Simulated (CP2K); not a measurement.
# C4H5N (pyrrole) at B3LYP/def2-SVP

What is the energy change on altering one bond length of C4H5N (pyrrole) at B3LYP/def2-SVP? 

The calculation is run with CP2K 2026.2.

**Measured values to compare with.**

NIST CCCBDB quotes, for the gas: dipole moment 1.84 D.

The runs below try to reproduce these values; the comparison stands at the end.

### 1 Starting point

C4H5N: 10 atoms, total charge 0, spin state singlet. SMILES: `c1cc[nH]c1`. The shape is that of a PBE0-D4/def2-TZVP optimisation.

Bond lengths: C1–C2 1.417 Å, C2–C3 1.371 Å, C3–N4 1.363 Å, C1–C5 1.371 Å, N4–C5 1.363 Å, C1–H6 1.079 Å, C2–H7 1.079 Å, C3–H8 1.078 Å, N4–H9 1.003 Å, C5–H10 1.078 Å. Some angles: C1–C2–C3 107.3°, C2–C1–C5 107.3°, C2–C3–N4 107.7°, C3–N4–C5 110.0°, C1–C5–N4 107.7°, C1–C2–H7 126.9°, C3–C2–H7 125.7°, C2–C1–H6 126.9°, C5–C1–H6 125.7°, C2–C3–H8 131.0°.

### 2 A single-point energy at B3LYP/def2-SVP

The input, molecule.xyz:

```xyz
10

C      0.384600     0.594100    -0.956400
C      0.750200    -0.724400    -0.589800
C      0.090300    -1.022300     0.574600
N     -0.655400     0.066100     0.918400
C     -0.486100     1.056300    -0.003400
H      0.721300     1.143400    -1.821400
H      1.421500    -1.381800    -1.119400
H      0.092400    -1.914300     1.179700
H     -1.241900     0.129000     1.729700
H     -0.993800     2.002600     0.090700
```

The input, gas.inp:

```
&GLOBAL
  PROJECT_NAME gas
  RUN_TYPE ENERGY
  PRINT_LEVEL MEDIUM
&END
&FORCE_EVAL
  METHOD QUICKSTEP
  &DFT
    BASIS_SET_FILE_NAME ./def2_svp.basis
    POTENTIAL_FILE_NAME POTENTIAL
    CHARGE 0
    MULTIPLICITY 1
    &QS
      METHOD GAPW
      EPS_DEFAULT 1.0E-10
    &END
    &MGRID
      CUTOFF 280
      REL_CUTOFF 50
      NGRIDS 4
    &END
    &POISSON
      PERIODIC NONE
      POISSON_SOLVER MULTIPOLE
    &END
    &SCF
      SCF_GUESS ATOMIC
      EPS_SCF 1.0E-06
      MAX_SCF 30
      &OT ON
        MINIMIZER CG
        PRECONDITIONER FULL_ALL
      &END
      &OUTER_SCF
        EPS_SCF 1.0E-06
        MAX_SCF 10
      &END
    &END
    &XC
      &XC_FUNCTIONAL
        &HYB_GGA_XC_B3LYP
        &END
      &END
      &HF
        FRACTION 0.2
        &SCREENING
          EPS_SCHWARZ 1.0E-10
          SCREEN_ON_INITIAL_P F
        &END
        &INTERACTION_POTENTIAL
          POTENTIAL_TYPE COULOMB
        &END
        &MEMORY
          MAX_MEMORY 1050
        &END
      &END
    &END
    &PRINT
      &MOMENTS
        PERIODIC F
        REFERENCE COM
        MAX_MOMENT 1
      &END
      &MO_CUBES
        NLUMO 3
        NHOMO -1
        WRITE_CUBE F
      &END
      &LOWDIN ON
      &END
      &HIRSHFELD OFF
      &END
    &END
  &END
  &SUBSYS
    &CELL
      ABC [angstrom] 9.7 10.9 10.6
      PERIODIC NONE
    &END
    &TOPOLOGY
      COORD_FILE_NAME molecule.xyz
      COORD_FILE_FORMAT XYZ
      &CENTER_COORDINATES
      &END
    &END
    &KIND C
      BASIS_SET def2-SVP
      POTENTIAL ALL
      LEBEDEV_GRID 194
      RADIAL_GRID 100
    &END
    &KIND N
      BASIS_SET def2-SVP
      POTENTIAL ALL
      LEBEDEV_GRID 194
      RADIAL_GRID 100
    &END
    &KIND H
      BASIS_SET def2-SVP
      POTENTIAL ALL
      LEBEDEV_GRID 194
      RADIAL_GRID 100
    &END
  &END
&END
```

Run with:

```console
$ OMP_NUM_THREADS=1 cp2k.psmp -i gas.inp -o gas.out
```

Log, shortened:

```text
CP2K| version string:                                       CP2K version 2026.2
[...]
 GLOBAL| Method name                                                        CP2K
[...]
 GLOBAL| Run type                                                         ENERGY
[...]
 DFT| Spin restricted Kohn-Sham (RKS) calculation                            RKS
 DFT| Multiplicity                                                             1
[...]
 DFT| Charge                                                                   0
[...]
 FUNCTIONAL| HYB_GGA_XC_B3LYP:
[...]
 QS| Method:                                                                GAPW
[...]
 QS| Density cutoff [a.u.]:                                                140.0
[...]
 QS| Relative density cutoff [a.u.]:                                        25.0
[...]
                             - Atoms:                                         10
[...]
                             - Spherical basis functions:                     95
[...]
 Number of electrons:                                                         36
[...]
     1 OT CG       0.15E+00    5.0     0.24717538      -199.6304701747 -2.00E+02
[...]
     3 OT CG       0.13E+00    2.1     0.00000028      -210.0200076962 -4.92E-10
  *** SCF run converged in     3 steps ***
[...]
  Overlap energy of the core charge distribution:               0.00001038046828
  Self energy of the core charge distribution:               -171.30293301373641
  Core Hamiltonian energy:                                    -33.74548360844026
  Hartree energy:                                              66.70563742929872
  Exchange-correlation energy:                                -10.22925803635654
  Hartree-Fock Exchange energy:                                -5.82175765682339
[...]
                     Mulliken Population Analysis
 #  Atom  Element  Kind  Atomic population                           Net charge
       1     C        1          6.020273                             -0.020273
       2     C        1          6.020168                             -0.020168
       3     C        1          5.963819                              0.036181
       4     N        2          7.062165                             -0.062165
       5     C        1          5.963724                              0.036276
       6     H        3          1.027507                             -0.027507
       7     H        3          1.027243                             -0.027243
       8     H        3          1.015634                             -0.015634
       9     H        3          0.884077                              0.115923
      10     H        3          1.015391                             -0.015391
 # Total charge                             36.000000                  0.000000
[...]
  Dipole moment [Debye]
    X= -0.1185781E+01 Y=  0.1259613E+00 Z=  0.1634129E+01  Total=      2.0229489
[...]
 WARNING : did not converge in ot_eigensolver
 number of iterations          299  exceeded maximum
 current gradient / target gradient   1.4245391616727135E-005  /    1.0000000000000001E-005
[...]
 HOMO - LUMO gap [eV] :    6.914874
 ENERGY| Total FORCE_EVAL ( QS ) energy [hartree]           -210.020007696215259
[...]
```

It took 2 min on 1 thread of Intel Xeon Platinum 8488C (Sapphire Rapids), shared host; peak memory 0.72 GiB.

### 3 The distorted shape at the same level

The input, molecule.inp:

```
&GLOBAL
   PROJECT molecule
   RUN_TYPE ENERGY
   PRINT_LEVEL MEDIUM
&END GLOBAL

&FORCE_EVAL
   METHOD QS
   &DFT
      BASIS_SET_FILE_NAME ./def2_svp.basis
      POTENTIAL_FILE_NAME POTENTIAL
      CHARGE 0
      MULTIPLICITY 1
      &QS
         METHOD GAPW
         EPS_DEFAULT 1.0E-10
      &END QS
      &MGRID
         CUTOFF 280
         REL_CUTOFF 50
         NGRIDS 4
      &END MGRID
      ! cluster boundary conditions
      &POISSON
         PERIODIC NONE
         POISSON_SOLVER MULTIPOLE
      &END POISSON
      ! SCF settings
      &SCF
         SCF_GUESS ATOMIC
         EPS_SCF 1.0E-06
         MAX_SCF 40
         &OT ON
            MINIMIZER CG
            PRECONDITIONER FULL_SINGLE_INVERSE
            LINESEARCH 3PNT
         &END OT
         &OUTER_SCF
            EPS_SCF 1.0E-06
            MAX_SCF 10
         &END OUTER_SCF
      &END SCF
      &XC
         &XC_FUNCTIONAL
            &HYB_GGA_XC_B3LYP
            &END HYB_GGA_XC_B3LYP
         &END XC_FUNCTIONAL
         ! exact exchange
         &HF
            FRACTION 0.2
            &SCREENING
               EPS_SCHWARZ 1.0E-10
               SCREEN_ON_INITIAL_P F
            &END SCREENING
            &INTERACTION_POTENTIAL
               POTENTIAL_TYPE COULOMB
            &END INTERACTION_POTENTIAL
            &MEMORY
               MAX_MEMORY 1050
            &END MEMORY
         &END HF
      &END XC
      &PRINT
         &MOMENTS
            PERIODIC F
            REFERENCE COM
            MAX_MOMENT 1
         &END MOMENTS
         &MO_CUBES
            NLUMO 1
            NHOMO -1
            WRITE_CUBE F
         &END MO_CUBES
         &LOWDIN ON
         &END LOWDIN
         &HIRSHFELD OFF
         &END HIRSHFELD
         &MO_MOLDEN ON
            NDIGITS 8
            NLUMO 1
         &END MO_MOLDEN
      &END PRINT
   &END DFT
   &SUBSYS
      ! box in angstrom
      &CELL
         ABC [angstrom] 9.7 10.9 11.6
         PERIODIC NONE
      &END CELL
      &COORD
         UNIT bohr
         C     -0.0367571    -0.1229815     0.1542565
         C      0.6541268    -2.6145854     0.8470301
         C     -0.5929035    -3.1775348     3.0474272
         N     -2.0020722    -1.1207569     3.6971150
         C     -1.6821416     0.7504499     1.9551655
         H      1.3630595     2.1607129    -3.4419472
         H      1.9227000    -3.8568913    -0.1537689
         H     -0.5889350    -4.8631705     4.1909004
         H     -3.1103966    -1.0018931     5.2302498
         H     -2.6415556     2.5386978     2.1329887
      &END COORD
      &TOPOLOGY
         &CENTER_COORDINATES
         &END CENTER_COORDINATES
      &END TOPOLOGY
      &KIND C
         BASIS_SET def2-SVP
         POTENTIAL ALL
         LEBEDEV_GRID 194
         RADIAL_GRID 100
      &END KIND
      &KIND N
         BASIS_SET def2-SVP
         POTENTIAL ALL
         LEBEDEV_GRID 194
         RADIAL_GRID 100
      &END KIND
      &KIND H
         BASIS_SET def2-SVP
         POTENTIAL ALL
         LEBEDEV_GRID 194
         RADIAL_GRID 100
      &END KIND
   &END SUBSYS
&END FORCE_EVAL
```

Run with:

```console
$ OMP_NUM_THREADS=1 cp2k.psmp molecule.inp > molecule.out
```

Log, shortened:

```text
CP2K| version string:                                       CP2K version 2026.2
[...]
 GLOBAL| Method name                                                        CP2K
[...]
 GLOBAL| Run type                                                         ENERGY
[...]
 DFT| Spin restricted Kohn-Sham (RKS) calculation                            RKS
 DFT| Multiplicity                                                             1
[...]
 DFT| Charge                                                                   0
[...]
 FUNCTIONAL| HYB_GGA_XC_B3LYP:
[...]
 QS| Method:                                                                GAPW
[...]
 QS| Density cutoff [a.u.]:                                                140.0
[...]
 QS| Relative density cutoff [a.u.]:                                        25.0
[...]
                             - Atoms:                                         10
[...]
                             - Spherical basis functions:                     95
[...]
 Number of electrons:                                                         36
[...]
     1 OT CG       0.64E-01    6.2     0.39992740      -197.5259248922 -1.98E+02
[...]
    23 OT CG       0.11E-01    3.2     0.00000082      -209.8307901004 -1.52E-11
  *** SCF run converged in    23 steps ***
[...]
  Overlap energy of the core charge distribution:               0.00000920285584
  Self energy of the core charge distribution:               -171.30293301373641
  Core Hamiltonian energy:                                    -34.13004098931078
  Hartree energy:                                              67.08638115534160
  Exchange-correlation energy:                                -10.06706246121080
  Hartree-Fock Exchange energy:                                -5.76936584864078
[...]
  Dipole moment [Debye]
    X= -0.1620213E+01 Y= -0.6564506E+00 Z=  0.2785577E+01  Total=      3.2886861
[...]
 HOMO - LUMO gap [eV] :    2.873149
 ENERGY| Total FORCE_EVAL ( QS ) energy [hartree]           -209.830790100391880
[...]
```

Wall time 11 min (1 thread of Intel Xeon Platinum 8488C (Sapphire Rapids), shared host); peak memory 0.76 GiB.

### 4 Outcome

At B3LYP/def2-SVP:

| quantity | value |
| --- | --- |
| first shape: total energy | -210.02001 Eh |
| first shape: dipole moment | 2.02 D |
| first shape: HOMO energy | -5.76 eV |
| first shape: LUMO energy | 1.16 eV |
| first shape: HOMO–LUMO gap | 6.91 eV |
| distorted shape: total energy | -209.83079 Eh |
| distorted shape: dipole moment | 3.29 D |
| distorted shape: HOMO energy | -6.17 eV |
| distorted shape: LUMO energy | -3.30 eV |
| distorted shape: HOMO–LUMO gap | 2.87 eV |
| energy change with the C1–H6 bond stretched from 1.079 to 2.373 Å | 5.149 eV |

What this shows: One bond (distorted shape) is far stretched, which a spin-restricted single reference describes badly; a broken-symmetry solution may lie lower. With the C1–H6 bond stretched from 1.079 to 2.373 Å the energy rises by 5.15 eV (119 kcal/mol). The first shape isn't relaxed at this level, so the change isn't measured from a minimum. A restricted reference can't describe the breaking bond well at this length. Mulliken charges (first shape) run from -0.06 on N4 to +0.12 on H9; they depend strongly on the basis. The measured dipole moment is 1.84 D (NIST CCCBDB); the computed value is 0.18 D (10 %) too high. Mulliken charges (distorted shape) run from -0.07 on N4 to +0.12 on H9; they depend strongly on the basis.
